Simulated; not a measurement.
In DFT-r²SCAN with PAW potentials, Sr in the fcc (Cu type) structure (Fm-3m) relaxes to a = 6.099 Å. Sr has 12 nearest neighbours from 4.31 Å (cuboctahedral).

Electronic character: metallic (no gap). Gap from r²SCAN with spin–orbit coupling: none (metallic).

The relaxed-ion elastic constants in GPa are C11 = 15.1, C12 = 10.6, C44 = 11.2. The elastic constants imply a Debye temperature near 132 K.

Measured, for comparison: a (Å) 6.045 [static lattice; 0 K; as given in Gábor I. Csonka, John P. Perdew, Adrienn Ruzsinszky et al., Physical Review B (2009), arXiv:0903.4037] against 6.099; C11 (GPa) 15.0 [temperature not stated; as given in Michael J. Mehl, Dimitrios A. Papaconstantopoulos, Physical review. B, Condensed matter (1996), arXiv:mtrl-th/9602003] against 15.1. The calculation is for a static lattice.

Symmetry was held in the r²SCAN relaxation. As this level gives no gap, shear constants depend on the k-mesh and smearing (Fermi–Dirac, 0.1 eV here). Scalar-relativistic: spin–orbit coupling is off unless named, which matters more the heavier the elements.

Potentials: the earlier of the program's two PAW sets. The files were generated under PBE; for other functionals the program regenerates the frozen cores, and for LDA and PBEsol the local potential too.
